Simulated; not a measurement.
# AlSi (doublet): SPW92, PBE, r2SCAN, PBE0, B3LYP over a scan of the distance Si1–Al2, cc-pVTZ, part 2 of 3

Gaussian basis; cc-pVTZ, all electrons in the functionals. Earlier steps stand in the parts before.

## 13. PBE, 6.558 Å

The input, in.yaml:

```yaml
crystal:
  periodic: [false, false, false]
  atoms:
    - {symbol: Si, position_ang: [0.000000, 0.000000, 0.000000]}
    - {symbol: Al, position_ang: [0.000000, 0.000000, 6.558000]}
basis:
  gaussian: {orbitals: cc-pVTZ}
magnetization: {spin_polarized: true, initial_magnetization: 1}
hamiltonian: {xc: {name: PBE}}
output: {orbitals: {seedname: orbitals}}
```

Command:

```sh
$ dft run in.yaml --threads 1 --pin off --events-out ev --progress --plain --max-ram 2393MiB
```

Output, shortened:

```text
Functional definition: PBE
  name "PBE"
  cite "Perdew, Burke & Ernzerhof, Phys. Rev. Lett. 77, 3865 (1996) doi:10.1103/PhysRevLett.77.3865"
  parent pbe
[...]
548 factors; their error is unknown
[...]
mean field -14461.71779537 eV, -531.4583264756 hartree, gradient 5.8e-6 eV, S^2 1.759765; 12 other end points of the search recorded, 0 dependent functions left out
reference -14461.71783599 eV, -531.4583279681 hartree; 14, 13 occupied and 54, 55 virtual orbitals, 548 factors
Total energy: -14461.71783599 eV, -531.4583279681 hartree
```

It took 44 s on 1 thread of AMD EPYC, shared host.

From the report: ⟨S²⟩ of the determinant 1.760 (pure doublet: 0.75). The determinant is far from a pure spin state, so its energy mixes those of several spin states (harmless only where they are near-degenerate, as at dissociation).

From 2.398 Å: +233.3 kJ/mol.

## 14. r2SCAN, 2.170 Å

The input, in.yaml:

```yaml
crystal:
  periodic: [false, false, false]
  atoms:
    - {symbol: Si, position_ang: [0.000000, 0.000000, 0.000000]}
    - {symbol: Al, position_ang: [0.000000, 0.000000, 2.170000]}
basis:
  gaussian: {orbitals: cc-pVTZ}
magnetization: {spin_polarized: true, initial_magnetization: 1}
hamiltonian: {xc: {name: r2SCAN}}
output: {forces: true}
```

Launched as before.

Output, shortened:

```text
Functional definition: r2SCAN
  name "r2SCAN"
  cite "Furness, Kaplan, Ning, Perdew & Sun, J. Phys. Chem. Lett. 11, 8208 (2020) doi:10.1021/acs.jpclett.0c02405"
  cite "Furness, Kaplan, Ning, Perdew & Sun, J. Phys. Chem. Lett. 11, 9248 (2020) doi:10.1021/acs.jpclett.0c03077"
  parent r2scan
[...]
548 factors; their error is unknown
[...]
mean field -14470.02608396 eV, -531.7636504496 hartree, gradient 1.8e-8 eV, S^2 1.795005; 7 other end points of the search recorded, 0 dependent functions left out
[...]
reference -14470.02609648 eV, -531.7636509096 hartree; 14, 13 occupied and 54, 55 virtual orbitals, 548 factors
Total energy: -14470.02609648 eV, -531.7636509096 hartree
Atom 0 at     0.000000     0.000000     0.000000 Å, force    -0.000000     0.000000    -2.902515 eV/Å
Atom 1 at     0.000000     0.000000     2.170000 Å, force    -0.000000    -0.000000     2.902515 eV/Å
Dipole moment:     0.000000    -0.000000     0.225731 e Å
```

It took 2 min on 1 thread of AMD EPYC, shared host.

From the report: ⟨S²⟩ of the determinant 1.795 (pure doublet: 0.75). The determinant is far from a pure spin state, so its energy mixes those of several spin states (harmless only where they are near-degenerate, as at dissociation).

## 15. r2SCAN, 2.398 Å

The input, in.yaml:

```yaml
crystal:
  periodic: [false, false, false]
  atoms:
    - {symbol: Si, position_ang: [0.000000, 0.000000, 0.000000]}
    - {symbol: Al, position_ang: [0.000000, 0.000000, 2.397686]}
basis:
  gaussian: {orbitals: cc-pVTZ}
magnetization: {spin_polarized: true, initial_magnetization: 1}
hamiltonian: {xc: {name: r2SCAN}}
```

Launched as before.

Output, shortened:

```text
Functional definition: r2SCAN
  name "r2SCAN"
  cite "Furness, Kaplan, Ning, Perdew & Sun, J. Phys. Chem. Lett. 11, 8208 (2020) doi:10.1021/acs.jpclett.0c02405"
  cite "Furness, Kaplan, Ning, Perdew & Sun, J. Phys. Chem. Lett. 11, 9248 (2020) doi:10.1021/acs.jpclett.0c03077"
  parent r2scan
[...]
548 factors; their error is unknown
[...]
mean field -14470.31046690 eV, -531.7741013299 hartree, gradient 7.2e-6 eV, S^2 1.800132; 11 other end points of the search recorded, 0 dependent functions left out
reference -14470.31047952 eV, -531.7741017936 hartree; 14, 13 occupied and 54, 55 virtual orbitals, 548 factors
Total energy: -14470.31047952 eV, -531.7741017936 hartree
```

Wall time 91 s (1 thread of AMD EPYC, shared host).

From the report: ⟨S²⟩ of the determinant 1.800 (pure doublet: 0.75). The determinant is far from a pure spin state, so its energy mixes those of several spin states (harmless only where they are near-degenerate, as at dissociation).

## 16. r2SCAN, 2.579 Å

Edit in.yaml of step 15 so:

```diff
@@ -4,3 +4,3 @@
     - {symbol: Si, position_ang: [0.000000, 0.000000, 0.000000]}
-    - {symbol: Al, position_ang: [0.000000, 0.000000, 2.397686]}
+    - {symbol: Al, position_ang: [0.000000, 0.000000, 2.579000]}
 basis:
```

Launched as before.

Output, shortened:

```text
Functional definition: r2SCAN
  name "r2SCAN"
  cite "Furness, Kaplan, Ning, Perdew & Sun, J. Phys. Chem. Lett. 11, 8208 (2020) doi:10.1021/acs.jpclett.0c02405"
  cite "Furness, Kaplan, Ning, Perdew & Sun, J. Phys. Chem. Lett. 11, 9248 (2020) doi:10.1021/acs.jpclett.0c03077"
  parent r2scan
[...]
548 factors; their error is unknown
[...]
mean field -14470.20741527 eV, -531.7703142525 hartree, gradient 6.4e-6 eV, S^2 1.802903; 10 other end points of the search recorded, 0 dependent functions left out
reference -14470.20742799 eV, -531.7703147197 hartree; 14, 13 occupied and 54, 55 virtual orbitals, 548 factors
Total energy: -14470.20742799 eV, -531.7703147197 hartree
```

Wall time 1.8 min (1 thread of AMD EPYC, shared host).

From the report: ⟨S²⟩ of the determinant 1.803 (pure doublet: 0.75). The determinant is far from a pure spin state, so its energy mixes those of several spin states (harmless only where they are near-degenerate, as at dissociation).

From 2.398 Å: +9.9 kJ/mol.

## 17. r2SCAN, 3.245 Å

The input, in.yaml:

```yaml
crystal:
  periodic: [false, false, false]
  atoms:
    - {symbol: Si, position_ang: [0.000000, 0.000000, 0.000000]}
    - {symbol: Al, position_ang: [0.000000, 0.000000, 3.245000]}
basis:
  gaussian: {orbitals: cc-pVTZ}
magnetization: {spin_polarized: true, initial_magnetization: 1}
hamiltonian: {xc: {name: r2SCAN}}
output: {forces: true}
```

Launched as before.

Output, shortened:

```text
Functional definition: r2SCAN
  name "r2SCAN"
  cite "Furness, Kaplan, Ning, Perdew & Sun, J. Phys. Chem. Lett. 11, 8208 (2020) doi:10.1021/acs.jpclett.0c02405"
  cite "Furness, Kaplan, Ning, Perdew & Sun, J. Phys. Chem. Lett. 11, 9248 (2020) doi:10.1021/acs.jpclett.0c03077"
  parent r2scan
[...]
548 factors; their error is unknown
[...]
mean field -14469.33113244 eV, -531.7381114521 hartree, gradient 1.6e-6 eV, S^2 1.710325; 20 other end points of the search recorded, 0 dependent functions left out
[...]
reference -14469.33114545 eV, -531.7381119304 hartree; 14, 13 occupied and 54, 55 virtual orbitals, 548 factors
Total energy: -14469.33114545 eV, -531.7381119304 hartree
Atom 0 at     0.000000     0.000000     0.000000 Å, force    -0.000000    -0.000000     1.392549 eV/Å
Atom 1 at     0.000000     0.000000     3.245000 Å, force     0.000000    -0.000000    -1.392549 eV/Å
Dipole moment:    -0.001951     0.000000     0.521517 e Å
```

Run time: 2 min. Hardware: 1 thread of AMD EPYC, shared host.

From the report: ⟨S²⟩ of the determinant 1.710 (pure doublet: 0.75). The determinant is far from a pure spin state, so its energy mixes those of several spin states (harmless only where they are near-degenerate, as at dissociation).

From 2.398 Å: +94.5 kJ/mol.

## 18. r2SCAN, 4.547 Å

Edit in.yaml of step 17 so:

```diff
@@ -4,3 +4,3 @@
     - {symbol: Si, position_ang: [0.000000, 0.000000, 0.000000]}
-    - {symbol: Al, position_ang: [0.000000, 0.000000, 3.245000]}
+    - {symbol: Al, position_ang: [0.000000, 0.000000, 4.547000]}
 basis:
```

Launched as before.

Output, shortened:

```text
Functional definition: r2SCAN
  name "r2SCAN"
  cite "Furness, Kaplan, Ning, Perdew & Sun, J. Phys. Chem. Lett. 11, 8208 (2020) doi:10.1021/acs.jpclett.0c02405"
  cite "Furness, Kaplan, Ning, Perdew & Sun, J. Phys. Chem. Lett. 11, 9248 (2020) doi:10.1021/acs.jpclett.0c03077"
  parent r2scan
[...]
548 factors; their error is unknown
[...]
mean field -14468.10521152 eV, -531.6930596896 hartree, gradient 4.0e-9 eV, S^2 1.775289; 15 other end points of the search recorded, 0 dependent functions left out
[...]
reference -14468.10522596 eV, -531.6930602199 hartree; 14, 13 occupied and 54, 55 virtual orbitals, 548 factors
Total energy: -14468.10522596 eV, -531.6930602199 hartree
Atom 0 at     0.000000     0.000000     0.000000 Å, force     0.000000     0.000000     0.383193 eV/Å
Atom 1 at     0.000000     0.000000     4.547000 Å, force     0.000000    -0.000000    -0.383193 eV/Å
Dipole moment:     0.000000    -0.000000     0.888001 e Å
```

Wall time 2.2 min (1 thread of AMD EPYC, shared host).

From the report: ⟨S²⟩ of the determinant 1.775 (pure doublet: 0.75). The determinant is far from a pure spin state, so its energy mixes those of several spin states (harmless only where they are near-degenerate, as at dissociation).

From 2.398 Å: +212.8 kJ/mol.

## 19. r2SCAN, 6.558 Å

The input, in.yaml:

```yaml
crystal:
  periodic: [false, false, false]
  atoms:
    - {symbol: Si, position_ang: [0.000000, 0.000000, 0.000000]}
    - {symbol: Al, position_ang: [0.000000, 0.000000, 6.558000]}
basis:
  gaussian: {orbitals: cc-pVTZ}
magnetization: {spin_polarized: true, initial_magnetization: 1}
hamiltonian: {xc: {name: r2SCAN}}
```

Launched as before.

Output, shortened:

```text
Functional definition: r2SCAN
  name "r2SCAN"
  cite "Furness, Kaplan, Ning, Perdew & Sun, J. Phys. Chem. Lett. 11, 8208 (2020) doi:10.1021/acs.jpclett.0c02405"
  cite "Furness, Kaplan, Ning, Perdew & Sun, J. Phys. Chem. Lett. 11, 9248 (2020) doi:10.1021/acs.jpclett.0c03077"
  parent r2scan
[...]
548 factors; their error is unknown
[...]
mean field -14467.79941183 eV, -531.6818217581 hartree, gradient 1.5e-6 eV, S^2 1.772152; 21 other end points of the search recorded, 0 dependent functions left out
reference -14467.79942879 eV, -531.6818223815 hartree; 14, 13 occupied and 54, 55 virtual orbitals, 548 factors
Total energy: -14467.79942879 eV, -531.6818223815 hartree
```

It took 3.5 min on 1 thread of AMD EPYC, shared host.

From the report: ⟨S²⟩ of the determinant 1.772 (pure doublet: 0.75). The determinant is far from a pure spin state, so its energy mixes those of several spin states (harmless only where they are near-degenerate, as at dissociation).

From 2.398 Å: +242.3 kJ/mol.

## 20. PBE0, 2.170 Å

The input, in.yaml:

```yaml
crystal:
  periodic: [false, false, false]
  atoms:
    - {symbol: Si, position_ang: [0.000000, 0.000000, 0.000000]}
    - {symbol: Al, position_ang: [0.000000, 0.000000, 2.170000]}
basis:
  gaussian: {orbitals: cc-pVTZ}
magnetization: {spin_polarized: true, initial_magnetization: 1}
hamiltonian: {xc: {name: PBE0}}
output: {forces: true, orbitals: {seedname: orbitals}}
```

Launched as before.

Output, shortened:

```text
Functional definition: PBE0
  name "PBE0"
  cite "Adamo & Barone, J. Chem. Phys. 110, 6158 (1999) doi:10.1063/1.478522"
  cite "Perdew, Burke & Ernzerhof, Phys. Rev. Lett. 77, 3865 (1996) doi:10.1103/PhysRevLett.77.3865"
  parent pbe
[...]
569 factors; their error is unknown
[...]
mean field -14465.10312591 eV, -531.5827350781 hartree, gradient 4.9e-6 eV, S^2 1.781968; 6 other end points of the search recorded, 0 dependent functions left out
[...]
reference -14465.10314681 eV, -531.5827358462 hartree; 14, 13 occupied and 54, 55 virtual orbitals, 569 factors
Total energy: -14465.10314681 eV, -531.5827358462 hartree
Atom 0 at     0.000000     0.000000     0.000000 Å, force     0.000000    -0.000000    -2.934552 eV/Å
Atom 1 at     0.000000     0.000000     2.170000 Å, force    -0.000000     0.000000     2.934552 eV/Å
Dipole moment:     0.000000    -0.000000     0.234980 e Å
```

It took 55 s on 1 thread of AMD EPYC, shared host.

From the report: ⟨S²⟩ of the determinant 1.782 (pure doublet: 0.75). The determinant is far from a pure spin state, so its energy mixes those of several spin states (harmless only where they are near-degenerate, as at dissociation).

## 21. PBE0, 2.398 Å

The input, in.yaml:

```yaml
crystal:
  periodic: [false, false, false]
  atoms:
    - {symbol: Si, position_ang: [0.000000, 0.000000, 0.000000]}
    - {symbol: Al, position_ang: [0.000000, 0.000000, 2.397686]}
basis:
  gaussian: {orbitals: cc-pVTZ}
magnetization: {spin_polarized: true, initial_magnetization: 1}
hamiltonian: {xc: {name: PBE0}}
output: {orbitals: {seedname: orbitals}}
```

Launched as before.

Output, shortened:

```text
Functional definition: PBE0
  name "PBE0"
  cite "Adamo & Barone, J. Chem. Phys. 110, 6158 (1999) doi:10.1063/1.478522"
  cite "Perdew, Burke & Ernzerhof, Phys. Rev. Lett. 77, 3865 (1996) doi:10.1103/PhysRevLett.77.3865"
  parent pbe
[...]
569 factors; their error is unknown
[...]
mean field -14465.39680516 eV, -531.5935275916 hartree, gradient 8.4e-6 eV, S^2 1.785158; 7 other end points of the search recorded, 0 dependent functions left out
reference -14465.39682672 eV, -531.5935283838 hartree; 14, 13 occupied and 54, 55 virtual orbitals, 569 factors
Total energy: -14465.39682672 eV, -531.5935283838 hartree
```

It took 43 s on 1 thread of AMD EPYC, shared host.

From the report: ⟨S²⟩ of the determinant 1.785 (pure doublet: 0.75). The determinant is far from a pure spin state, so its energy mixes those of several spin states (harmless only where they are near-degenerate, as at dissociation).

## 22. PBE0, 2.579 Å

Edit in.yaml of step 21 so:

```diff
@@ -4,3 +4,3 @@
     - {symbol: Si, position_ang: [0.000000, 0.000000, 0.000000]}
-    - {symbol: Al, position_ang: [0.000000, 0.000000, 2.397686]}
+    - {symbol: Al, position_ang: [0.000000, 0.000000, 2.579000]}
 basis:
```

The command is unchanged.

Output, shortened:

```text
Functional definition: PBE0
  name "PBE0"
  cite "Adamo & Barone, J. Chem. Phys. 110, 6158 (1999) doi:10.1063/1.478522"
  cite "Perdew, Burke & Ernzerhof, Phys. Rev. Lett. 77, 3865 (1996) doi:10.1103/PhysRevLett.77.3865"
  parent pbe
[...]
569 factors; their error is unknown
[...]
mean field -14465.29851147 eV, -531.5899153650 hartree, gradient 6.0e-6 eV, S^2 1.786283; 6 other end points of the search recorded, 0 dependent functions left out
reference -14465.29853358 eV, -531.5899161774 hartree; 14, 13 occupied and 54, 55 virtual orbitals, 569 factors
Total energy: -14465.29853358 eV, -531.5899161774 hartree
```

Wall time 45 s (1 thread of AMD EPYC, shared host).

From the report: ⟨S²⟩ of the determinant 1.786 (pure doublet: 0.75). The determinant is far from a pure spin state, so its energy mixes those of several spin states (harmless only where they are near-degenerate, as at dissociation).

From 2.398 Å: +9.5 kJ/mol.

(Part 2 of 3 ends here.)
